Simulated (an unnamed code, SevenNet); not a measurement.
# Elastic constant C44 of tetradymite Bi2Te3: levels of theory against measurement

Reference value: 27.4 GPa (measured, temperature not stated, not corrected to a static lattice; as tabulated in Oses et al. (2018), arXiv:1811.08464).

Question: What do SevenNet-0, SevenNet-l3i5, PBEsol, r²SCAN give, and how far is each from the reference?

Answer: 
| level (code) | value (GPa) | cell (Å³/atom) | difference (%) |
|---|---|---|---|
| SevenNet-0 | 0.12 | 36.69 | -100 |
| SevenNet-l3i5 | 10.6 | 36.40 | -61 |
| PBEsol (unnamed code) | 30.5 | 33.58 | +11.3 |
| r²SCAN (unnamed code) | 10.4 | 36.45 | -62 |

The reference's temperature isn't stated, so close values are not ranked against it. Off by more than 25 %, or 35 % on the side where a correction would as a rule narrow the miss (bounds picked here): SevenNet-0 (-100 %), r²SCAN (-62 %), SevenNet-l3i5 (-61 %). SevenNet-0's value means only "close to zero": C55, which equals C44 by symmetry, comes out at 0.27 GPa in the same run (strains of 0.01).

The measured value isn't corrected to a static lattice, so vibrations enter the comparison. A static lattice is as a rule stiffer than a warm one, by over a tenth in soft solids.  Density-functional levels without +SOC have no spin–orbit coupling. PBEsol, r²SCAN: the cell comes from a level without a dispersion term, which matters for the spacing of layers, chains or molecules. Each level is taken at its own relaxed cell. Cutoffs differ between the levels. The unnamed code's density-functional and Hartree–Fock values are scalar-relativistic unless marked +SOC, with PAW data made under PBE.

Machine-learned potentials (SevenNet-0, SevenNet-l3i5) are trained on DFT data: a solid inside that data is no test of them.

Differences are worked out from the printed values.

The unnamed code is a quantum-chemistry and plane-wave program.
